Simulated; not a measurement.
**PS₂ (doublet): PBE, BLYP, r2SCAN, B97M-V, PBE0, B3LYP, wB97M-V over vertical spin and charge gaps, def2-QZVPP**

Aim: run PS₂ (doublet) with these functionals over vertical spin and charge gaps, and hold them against the top wave-function level at the same points.

Method: def2-QZVPP, all electrons in the functionals; program: unnamed code, Gaussian basis.

Plan: PBE, BLYP, r2SCAN, B97M-V, PBE0, B3LYP, wB97M-V, at charge 0, doublet; charge 0, quartet; charge 1, singlet; charge 1, triplet.

2 further runs of the same task are left out: 2 set aside as unsound or not needed.

## Step 1: The geometry

The geometry is a PBE0/def2-TZVP stationary point (not a proven minimum).

3 atoms, charge 0, spin multiplicity 2.

Atoms are counted from 1 here; the program's logs count them from 0.

Bond lengths: S1–P2 1.911 Å, P2–S3 1.911 Å. Angles: S1–P2–S3 132.6°.

No dispersion term is added; B97M-V, wB97M-V hold VV10 nonlocal correlation. B3LYP takes the VWN-RPA correlation.

The geometry shown and the zero of energy belong to the point charge 0, doublet. The yardstick, UCCSD(T), and other wave-function levels (R restricted, U unrestricted, valence and pair active spaces) come from earlier runs.

## Step 2: PBE, charge 0, doublet

The input, in.yaml:

```yaml
crystal:
  periodic: [false, false, false]
  atoms:
    - {symbol: S, position_ang: [0.000000, -0.250020, 1.750402]}
    - {symbol: P, position_ang: [0.000000, 0.517658, 0.000000]}
    - {symbol: S, position_ang: [0.000000, -0.250020, -1.750402]}
basis:
  gaussian: {orbitals: "def2-QZVPP.json"}
magnetization: {spin_polarized: true, initial_magnetization: 1}
hamiltonian: {xc: {name: PBE}}
output: {orbitals: {seedname: orbitals}}
```

The run is started by

```sh
> dft run in.yaml --threads 1 --pin off --events-out ev --progress --plain --max-ram 2393MiB
```

Standard output, cut to the lines that bear on the results:

```text
Functional definition: PBE
  name "PBE"
  cite "Perdew, Burke & Ernzerhof, Phys. Rev. Lett. 77, 3865 (1996) doi:10.1103/PhysRevLett.77.3865"
  parent pbe
[...]
990 factors; their error is unknown
[...]
mean field -30948.41328249 eV, -1137.3332105435 hartree, gradient 3.5e-5 eV, S^2 0.753666; 6 other end points of the search recorded, 0 dependent functions left out
reference -30948.41331349 eV, -1137.3332116829 hartree; 24, 23 occupied and 186, 187 virtual orbitals, 990 factors
Total energy: -30948.41331349 eV, -1137.3332116829 hartree
```

Run time: 24 s. Hardware: 1 thread of Arm Neoverse V1, shared host; peak memory 0.47 GiB.

From the report: ⟨S²⟩ of the determinant 0.754 (pure doublet: 0.75).

## Step 3: PBE, charge 0, quartet

in.yaml: that of step 2 with these lines changed.

```diff
@@ -8,3 +8,3 @@
   gaussian: {orbitals: "def2-QZVPP.json"}
-magnetization: {spin_polarized: true, initial_magnetization: 1}
+magnetization: {spin_polarized: true, initial_magnetization: 3}
 hamiltonian: {xc: {name: PBE}}
```

The command is unchanged.

Standard output, cut to the lines that bear on the results:

```text
Functional definition: PBE
  name "PBE"
  cite "Perdew, Burke & Ernzerhof, Phys. Rev. Lett. 77, 3865 (1996) doi:10.1103/PhysRevLett.77.3865"
  parent pbe
[...]
990 factors; their error is unknown
[...]
mean field -30945.77685606 eV, -1137.2363236593 hartree, gradient 1.0e-6 eV, S^2 3.757220; 13 other end points of the search recorded, 0 dependent functions left out
reference -30945.77688862 eV, -1137.2363248557 hartree; 25, 22 occupied and 185, 188 virtual orbitals, 990 factors
Total energy: -30945.77688862 eV, -1137.2363248557 hartree
```

It took 94 s on 1 thread of Arm Neoverse V1, shared host; peak memory 0.58 GiB.

From the report: ⟨S²⟩ of the determinant 3.757 (pure quartet: 3.75).

From charge 0, doublet: +254.4 kJ/mol.

## Step 4: PBE, charge 1, singlet

in.yaml: that of step 3 with these lines changed.

```diff
@@ -8,3 +8,4 @@
   gaussian: {orbitals: "def2-QZVPP.json"}
-magnetization: {spin_polarized: true, initial_magnetization: 3}
+total_charge: 1
+magnetization: {spin_polarized: true, initial_magnetization: 0}
 hamiltonian: {xc: {name: PBE}}
```

The command is unchanged.

Standard output, cut to the lines that bear on the results:

```text
Functional definition: PBE
  name "PBE"
  cite "Perdew, Burke & Ernzerhof, Phys. Rev. Lett. 77, 3865 (1996) doi:10.1103/PhysRevLett.77.3865"
  parent pbe
[...]
990 factors; their error is unknown
[...]
mean field -30939.26239894 eV, -1136.9969217757 hartree, gradient 8.5e-6 eV, S^2 0.043762; 15 other end points of the search recorded, 0 dependent functions left out
reference -30939.26243501 eV, -1136.9969231013 hartree; 23, 23 occupied and 187, 187 virtual orbitals, 990 factors
Total energy: -30939.26243501 eV, -1136.9969231013 hartree
```

Wall time 60 s (1 thread of Arm Neoverse V1, shared host); peak memory 0.59 GiB.

From the report: ⟨S²⟩ of the determinant 0.044 (pure singlet: 0.00).

From charge 0, doublet: +882.9 kJ/mol.

## Step 5: PBE, charge 1, triplet

in.yaml: that of step 4 with these lines changed.

```diff
@@ -9,3 +9,3 @@
 total_charge: 1
-magnetization: {spin_polarized: true, initial_magnetization: 0}
+magnetization: {spin_polarized: true, initial_magnetization: 2}
 hamiltonian: {xc: {name: PBE}}
```

The command is unchanged.

Standard output, cut to the lines that bear on the results:

```text
Functional definition: PBE
  name "PBE"
  cite "Perdew, Burke & Ernzerhof, Phys. Rev. Lett. 77, 3865 (1996) doi:10.1103/PhysRevLett.77.3865"
  parent pbe
[...]
990 factors; their error is unknown
[...]
mean field -30938.67276312 eV, -1136.9752530591 hartree, gradient 1.6e-5 eV, S^2 2.006802; 4 other end points of the search recorded, 0 dependent functions left out
reference -30938.67279975 eV, -1136.9752544052 hartree; 24, 22 occupied and 186, 188 virtual orbitals, 990 factors
Total energy: -30938.67279975 eV, -1136.9752544052 hartree
```

Wall time 17 s (1 thread of Arm Neoverse V1, shared host); peak memory 0.47 GiB.

From the report: ⟨S²⟩ of the determinant 2.007 (pure triplet: 2.00).

From charge 0, doublet: +939.8 kJ/mol.

## Step 6: BLYP, charge 0, doublet

in.yaml: that of step 5 with these lines changed.

```diff
@@ -8,5 +8,3 @@
   gaussian: {orbitals: "def2-QZVPP.json"}
-total_charge: 1
-magnetization: {spin_polarized: true, initial_magnetization: 2}
-hamiltonian: {xc: {name: PBE}}
-output: {orbitals: {seedname: orbitals}}
+magnetization: {spin_polarized: true, initial_magnetization: 1}
+hamiltonian: {xc: {name: BLYP}}
```

Launched as before.

Standard output, cut to the lines that bear on the results:

```text
Functional definition: BLYP
  name "BLYP"
  cite "Becke, Phys. Rev. A 38, 3098 (1988) doi:10.1103/PhysRevA.38.3098"
  cite "Lee, Yang & Parr, Phys. Rev. B 37, 785 (1988) doi:10.1103/PhysRevB.37.785"
[...]
990 factors; their error is unknown
[...]
mean field -30962.03806044 eV, -1137.8339118979 hartree, gradient 4.7e-5 eV, S^2 0.753189; 6 other end points of the search recorded, 0 dependent functions left out
reference -30962.03832386 eV, -1137.8339215785 hartree; 24, 23 occupied and 186, 187 virtual orbitals, 990 factors
Total energy: -30962.03832386 eV, -1137.8339215785 hartree
```

It took 25 s on 1 thread of Arm Neoverse V1, shared host; peak memory 0.46 GiB.

From the report: ⟨S²⟩ of the determinant 0.753 (pure doublet: 0.75).

## Step 7: BLYP, charge 0, quartet

in.yaml: that of step 6 with these lines changed.

```diff
@@ -8,3 +8,3 @@
   gaussian: {orbitals: "def2-QZVPP.json"}
-magnetization: {spin_polarized: true, initial_magnetization: 1}
+magnetization: {spin_polarized: true, initial_magnetization: 3}
 hamiltonian: {xc: {name: BLYP}}
```

The command is unchanged.

Standard output, cut to the lines that bear on the results:

```text
Functional definition: BLYP
  name "BLYP"
  cite "Becke, Phys. Rev. A 38, 3098 (1988) doi:10.1103/PhysRevA.38.3098"
  cite "Lee, Yang & Parr, Phys. Rev. B 37, 785 (1988) doi:10.1103/PhysRevB.37.785"
[...]
990 factors; their error is unknown
[...]
mean field -30959.37245231 eV, -1137.7359526061 hartree, gradient 4.1e-6 eV, S^2 3.756595; 13 other end points of the search recorded, 0 dependent functions left out
reference -30959.37272199 eV, -1137.7359625167 hartree; 25, 22 occupied and 185, 188 virtual orbitals, 990 factors
Total energy: -30959.37272199 eV, -1137.7359625167 hartree
```

Wall time 54 s (1 thread of Arm Neoverse V1, shared host); peak memory 0.58 GiB.

From the report: ⟨S²⟩ of the determinant 3.757 (pure quartet: 3.75).

From charge 0, doublet: +257.2 kJ/mol.

## Step 8: BLYP, charge 1, singlet

in.yaml: that of step 7 with these lines changed.

```diff
@@ -8,3 +8,4 @@
   gaussian: {orbitals: "def2-QZVPP.json"}
-magnetization: {spin_polarized: true, initial_magnetization: 3}
+total_charge: 1
+magnetization: {spin_polarized: true, initial_magnetization: 0}
 hamiltonian: {xc: {name: BLYP}}
```

Same command.

Standard output, cut to the lines that bear on the results:

```text
Functional definition: BLYP
  name "BLYP"
  cite "Becke, Phys. Rev. A 38, 3098 (1988) doi:10.1103/PhysRevA.38.3098"
  cite "Lee, Yang & Parr, Phys. Rev. B 37, 785 (1988) doi:10.1103/PhysRevB.37.785"
[...]
990 factors; their error is unknown
[...]
mean field -30953.07041122 eV, -1137.5043568675 hartree, gradient 8.2e-6 eV, S^2 0.023324; 15 other end points of the search recorded, 0 dependent functions left out
reference -30953.07070038 eV, -1137.5043674942 hartree; 23, 23 occupied and 187, 187 virtual orbitals, 990 factors
Total energy: -30953.07070038 eV, -1137.5043674942 hartree
```

Wall time 63 s (1 thread of Arm Neoverse V1, shared host); peak memory 0.58 GiB.

From the report: ⟨S²⟩ of the determinant 0.023 (pure singlet: 0.00).

From charge 0, doublet: +865.2 kJ/mol.

## Step 9: BLYP, charge 1, triplet

in.yaml: that of step 8 with these lines changed.

```diff
@@ -9,3 +9,3 @@
 total_charge: 1
-magnetization: {spin_polarized: true, initial_magnetization: 0}
+magnetization: {spin_polarized: true, initial_magnetization: 2}
 hamiltonian: {xc: {name: BLYP}}
```

Launched as before.

Standard output, cut to the lines that bear on the results:

```text
Functional definition: BLYP
  name "BLYP"
  cite "Becke, Phys. Rev. A 38, 3098 (1988) doi:10.1103/PhysRevA.38.3098"
  cite "Lee, Yang & Parr, Phys. Rev. B 37, 785 (1988) doi:10.1103/PhysRevB.37.785"
[...]
990 factors; their error is unknown
[...]
mean field -30952.47756537 eV, -1137.4825701844 hartree, gradient 1.1e-5 eV, S^2 2.005962; 4 other end points of the search recorded, 0 dependent functions left out
reference -30952.47785420 eV, -1137.4825807988 hartree; 24, 22 occupied and 186, 188 virtual orbitals, 990 factors
Total energy: -30952.47785420 eV, -1137.4825807988 hartree
```

Run time: 18 s. Hardware: 1 thread of Arm Neoverse V1, shared host; peak memory 0.47 GiB.

From the report: ⟨S²⟩ of the determinant 2.006 (pure triplet: 2.00).

From charge 0, doublet: +922.4 kJ/mol.

## Step 10: r2SCAN, charge 0, doublet

in.yaml: that of step 9 with these lines changed.

```diff
@@ -8,4 +8,3 @@
   gaussian: {orbitals: "def2-QZVPP.json"}
-total_charge: 1
-magnetization: {spin_polarized: true, initial_magnetization: 2}
-hamiltonian: {xc: {name: BLYP}}
+magnetization: {spin_polarized: true, initial_magnetization: 1}
+hamiltonian: {xc: {name: r2SCAN}}
```

Same command.

Standard output, cut to the lines that bear on the results:

```text
Functional definition: r2SCAN
  name "r2SCAN"
  cite "Furness, Kaplan, Ning, Perdew & Sun, J. Phys. Chem. Lett. 11, 8208 (2020) doi:10.1021/acs.jpclett.0c02405"
  cite "Furness, Kaplan, Ning, Perdew & Sun, J. Phys. Chem. Lett. 11, 9248 (2020) doi:10.1021/acs.jpclett.0c03077"
  parent r2scan
[...]
990 factors; their error is unknown
[...]
mean field -30959.56083963 eV, -1137.7428757125 hartree, gradient 8.7e-5 eV, S^2 0.758557; 3 other end points of the search recorded, 0 dependent functions left out
reference -30959.56085224 eV, -1137.7428761759 hartree; 24, 23 occupied and 186, 187 virtual orbitals, 990 factors
Total energy: -30959.56085224 eV, -1137.7428761759 hartree
```

Run time: 54 s. Hardware: 1 thread of Arm Neoverse V1, shared host; peak memory 0.55 GiB.

From the report: ⟨S²⟩ of the determinant 0.759 (pure doublet: 0.75).

## Step 11: r2SCAN, charge 0, quartet

in.yaml: that of step 10 with these lines changed.

```diff
@@ -8,3 +8,3 @@
   gaussian: {orbitals: "def2-QZVPP.json"}
-magnetization: {spin_polarized: true, initial_magnetization: 1}
+magnetization: {spin_polarized: true, initial_magnetization: 3}
 hamiltonian: {xc: {name: r2SCAN}}
```

Same command.

Standard output, cut to the lines that bear on the results:

```text
Functional definition: r2SCAN
  name "r2SCAN"
  cite "Furness, Kaplan, Ning, Perdew & Sun, J. Phys. Chem. Lett. 11, 8208 (2020) doi:10.1021/acs.jpclett.0c02405"
  cite "Furness, Kaplan, Ning, Perdew & Sun, J. Phys. Chem. Lett. 11, 9248 (2020) doi:10.1021/acs.jpclett.0c03077"
  parent r2scan
[...]
990 factors; their error is unknown
[...]
mean field -30957.03783574 eV, -1137.6501570296 hartree, gradient 2.7e-6 eV, S^2 3.769337; 4 other end points of the search recorded, 0 dependent functions left out
reference -30957.03784863 eV, -1137.6501575033 hartree; 25, 22 occupied and 185, 188 virtual orbitals, 990 factors
Total energy: -30957.03784863 eV, -1137.6501575033 hartree
```

It took 73 s on 1 thread of Arm Neoverse V1, shared host; peak memory 0.55 GiB.

From the report: ⟨S²⟩ of the determinant 3.769 (pure quartet: 3.75).

From charge 0, doublet: +243.4 kJ/mol.

## Step 12: r2SCAN, charge 1, singlet

in.yaml: that of step 11 with these lines changed.

```diff
@@ -8,3 +8,4 @@
   gaussian: {orbitals: "def2-QZVPP.json"}
-magnetization: {spin_polarized: true, initial_magnetization: 3}
+total_charge: 1
+magnetization: {spin_polarized: true, initial_magnetization: 0}
 hamiltonian: {xc: {name: r2SCAN}}
```

The command is unchanged.

Standard output, cut to the lines that bear on the results:

```text
Functional definition: r2SCAN
  name "r2SCAN"
  cite "Furness, Kaplan, Ning, Perdew & Sun, J. Phys. Chem. Lett. 11, 8208 (2020) doi:10.1021/acs.jpclett.0c02405"
  cite "Furness, Kaplan, Ning, Perdew & Sun, J. Phys. Chem. Lett. 11, 9248 (2020) doi:10.1021/acs.jpclett.0c03077"
  parent r2scan
[...]
990 factors; their error is unknown
[...]
mean field -30950.23059366 eV, -1137.3999954971 hartree, gradient 3.8e-5 eV, S^2 0.357380; 18 other end points of the search recorded, 0 dependent functions left out
reference -30950.23060793 eV, -1137.3999960218 hartree; 23, 23 occupied and 187, 187 virtual orbitals, 990 factors
Total energy: -30950.23060793 eV, -1137.3999960218 hartree
```

Run time: 2.8 min. Hardware: 1 thread of Arm Neoverse V1, shared host; peak memory 0.66 GiB.

From the report: ⟨S²⟩ of the determinant 0.357 (pure singlet: 0.00).

From charge 0, doublet: +900.2 kJ/mol.

## Step 13: r2SCAN, charge 1, triplet

in.yaml: that of step 12 with these lines changed.

```diff
@@ -9,3 +9,3 @@
 total_charge: 1
-magnetization: {spin_polarized: true, initial_magnetization: 0}
+magnetization: {spin_polarized: true, initial_magnetization: 2}
 hamiltonian: {xc: {name: r2SCAN}}
```

Launched as before.

Standard output, cut to the lines that bear on the results:

```text
Functional definition: r2SCAN
  name "r2SCAN"
  cite "Furness, Kaplan, Ning, Perdew & Sun, J. Phys. Chem. Lett. 11, 8208 (2020) doi:10.1021/acs.jpclett.0c02405"
  cite "Furness, Kaplan, Ning, Perdew & Sun, J. Phys. Chem. Lett. 11, 9248 (2020) doi:10.1021/acs.jpclett.0c03077"
  parent r2scan
[...]
990 factors; their error is unknown
[...]
mean field -30949.76684720 eV, -1137.3829531292 hartree, gradient 9.6e-6 eV, S^2 2.015892; 4 other end points of the search recorded, 0 dependent functions left out
reference -30949.76686160 eV, -1137.3829536583 hartree; 24, 22 occupied and 186, 188 virtual orbitals, 990 factors
Total energy: -30949.76686160 eV, -1137.3829536583 hartree
```

Run time: 40 s. Hardware: 1 thread of Arm Neoverse V1, shared host; peak memory 0.52 GiB.

From the report: ⟨S²⟩ of the determinant 2.016 (pure triplet: 2.00).

From charge 0, doublet: +945.0 kJ/mol.

## Step 14: B97M-V, charge 0, doublet

in.yaml: that of step 13 with these lines changed.

```diff
@@ -8,4 +8,3 @@
   gaussian: {orbitals: "def2-QZVPP.json"}
-total_charge: 1
-magnetization: {spin_polarized: true, initial_magnetization: 2}
-hamiltonian: {xc: {name: r2SCAN}}
+magnetization: {spin_polarized: true, initial_magnetization: 1}
+hamiltonian: {xc: {name: B97M-V}}
```

Launched as before.

Standard output, cut to the lines that bear on the results:

```text
Functional definition: B97M-V
  name "B97M-V"
  cite "Mardirossian & Head-Gordon, J. Chem. Phys. 142, 074111 (2015) doi:10.1063/1.4907719"
  cite "Becke, J. Chem. Phys. 107, 8554 (1997) doi:10.1063/1.475007"
  cite "Vydrov & Van Voorhis, J. Chem. Phys. 133, 244103 (2010) doi:10.1063/1.3521275"
  # Of w^i u^j: cxij and so on, Table III.
[...]
  gx(w, u) = cx00 + cx01*u + cx02*u^2 + (cx10 + cx11*u)*w
[...]
  gos(w, u) = cos00 + cos01*u + cos03*u^3 + cos10*w + cos32*w^3*u^2
[...]
      + integral(e_c_pw_mod_opposite_spin*gos(b97_w_opposite, b97_u_opposite)) + vv10(b, c)
990 factors; their error is unknown
[...]
mean field -30953.59793169 eV, -1137.5237428873 hartree, gradient 3.8e-5 eV, S^2 0.755108; 3 other end points of the search recorded, 0 dependent functions left out
reference -30953.59797884 eV, -1137.5237446200 hartree; 24, 23 occupied and 186, 187 virtual orbitals, 990 factors
Total energy: -30953.59797884 eV, -1137.5237446200 hartree
```

Run time: 48 s. Hardware: 1 thread of Arm Neoverse V1, shared host; peak memory 0.57 GiB.

From the report: ⟨S²⟩ of the determinant 0.755 (pure doublet: 0.75).

## Step 15: B97M-V, charge 0, quartet

in.yaml: that of step 14 with these lines changed.

```diff
@@ -8,3 +8,3 @@
   gaussian: {orbitals: "def2-QZVPP.json"}
-magnetization: {spin_polarized: true, initial_magnetization: 1}
+magnetization: {spin_polarized: true, initial_magnetization: 3}
 hamiltonian: {xc: {name: B97M-V}}
```

Same command.

Standard output, cut to the lines that bear on the results:

```text
Functional definition: B97M-V
  name "B97M-V"
  cite "Mardirossian & Head-Gordon, J. Chem. Phys. 142, 074111 (2015) doi:10.1063/1.4907719"
  cite "Becke, J. Chem. Phys. 107, 8554 (1997) doi:10.1063/1.475007"
  cite "Vydrov & Van Voorhis, J. Chem. Phys. 133, 244103 (2010) doi:10.1063/1.3521275"
  # Of w^i u^j: cxij and so on, Table III.
[...]
  gx(w, u) = cx00 + cx01*u + cx02*u^2 + (cx10 + cx11*u)*w
[...]
  gos(w, u) = cos00 + cos01*u + cos03*u^3 + cos10*w + cos32*w^3*u^2
[...]
      + integral(e_c_pw_mod_opposite_spin*gos(b97_w_opposite, b97_u_opposite)) + vv10(b, c)
990 factors; their error is unknown
[...]
mean field -30950.95499454 eV, -1137.4266167386 hartree, gradient 7.7e-6 eV, S^2 3.761593; 4 other end points of the search recorded, 0 dependent functions left out
reference -30950.95504227 eV, -1137.4266184925 hartree; 25, 22 occupied and 185, 188 virtual orbitals, 990 factors
Total energy: -30950.95504227 eV, -1137.4266184925 hartree
```

Run time: 1.7 min. Hardware: 1 thread of Arm Neoverse V1, shared host; peak memory 0.64 GiB.

From the report: ⟨S²⟩ of the determinant 3.762 (pure quartet: 3.75).

From charge 0, doublet: +255.0 kJ/mol.

## Step 16: B97M-V, charge 1, singlet

in.yaml: that of step 15 with these lines changed.

```diff
@@ -8,3 +8,4 @@
   gaussian: {orbitals: "def2-QZVPP.json"}
-magnetization: {spin_polarized: true, initial_magnetization: 3}
+total_charge: 1
+magnetization: {spin_polarized: true, initial_magnetization: 0}
 hamiltonian: {xc: {name: B97M-V}}
```

Launched as before.

Standard output, cut to the lines that bear on the results:

```text
Functional definition: B97M-V
  name "B97M-V"
  cite "Mardirossian & Head-Gordon, J. Chem. Phys. 142, 074111 (2015) doi:10.1063/1.4907719"
  cite "Becke, J. Chem. Phys. 107, 8554 (1997) doi:10.1063/1.475007"
  cite "Vydrov & Van Voorhis, J. Chem. Phys. 133, 244103 (2010) doi:10.1063/1.3521275"
  # Of w^i u^j: cxij and so on, Table III.
[...]
  gx(w, u) = cx00 + cx01*u + cx02*u^2 + (cx10 + cx11*u)*w
[...]
  gos(w, u) = cos00 + cos01*u + cos03*u^3 + cos10*w + cos32*w^3*u^2
[...]
      + integral(e_c_pw_mod_opposite_spin*gos(b97_w_opposite, b97_u_opposite)) + vv10(b, c)
990 factors; their error is unknown
[...]
mean field -30944.29623862 eV, -1137.1819119721 hartree, gradient 9.6e-6 eV, S^2 0.125252; 18 other end points of the search recorded, 0 dependent functions left out
reference -30944.29629183 eV, -1137.1819139274 hartree; 23, 23 occupied and 187, 187 virtual orbitals, 990 factors
Total energy: -30944.29629183 eV, -1137.1819139274 hartree
```

Wall time 3.7 min (1 thread of Arm Neoverse V1, shared host); peak memory 0.73 GiB.

From the report: ⟨S²⟩ of the determinant 0.125 (pure singlet: 0.00).

From charge 0, doublet: +897.5 kJ/mol.

## Step 17: B97M-V, charge 1, triplet

in.yaml: that of step 16 with these lines changed.

```diff
@@ -9,3 +9,3 @@
 total_charge: 1
-magnetization: {spin_polarized: true, initial_magnetization: 0}
+magnetization: {spin_polarized: true, initial_magnetization: 2}
 hamiltonian: {xc: {name: B97M-V}}
```

The command is unchanged.

Standard output, cut to the lines that bear on the results:

```text
Functional definition: B97M-V
  name "B97M-V"
  cite "Mardirossian & Head-Gordon, J. Chem. Phys. 142, 074111 (2015) doi:10.1063/1.4907719"
  cite "Becke, J. Chem. Phys. 107, 8554 (1997) doi:10.1063/1.475007"
  cite "Vydrov & Van Voorhis, J. Chem. Phys. 133, 244103 (2010) doi:10.1063/1.3521275"
  # Of w^i u^j: cxij and so on, Table III.
[...]
  gx(w, u) = cx00 + cx01*u + cx02*u^2 + (cx10 + cx11*u)*w
[...]
  gos(w, u) = cos00 + cos01*u + cos03*u^3 + cos10*w + cos32*w^3*u^2
[...]
      + integral(e_c_pw_mod_opposite_spin*gos(b97_w_opposite, b97_u_opposite)) + vv10(b, c)
990 factors; their error is unknown
[...]
mean field -30943.75503479 eV, -1137.1620230982 hartree, gradient 1.0e-5 eV, S^2 2.010247; 4 other end points of the search recorded, 0 dependent functions left out
reference -30943.75508864 eV, -1137.1620250768 hartree; 24, 22 occupied and 186, 188 virtual orbitals, 990 factors
Total energy: -30943.75508864 eV, -1137.1620250768 hartree
```

It took 56 s on 1 thread of Arm Neoverse V1, shared host; peak memory 0.57 GiB.

From the report: ⟨S²⟩ of the determinant 2.010 (pure triplet: 2.00).

From charge 0, doublet: +949.7 kJ/mol.

[end of part 1 of 2]
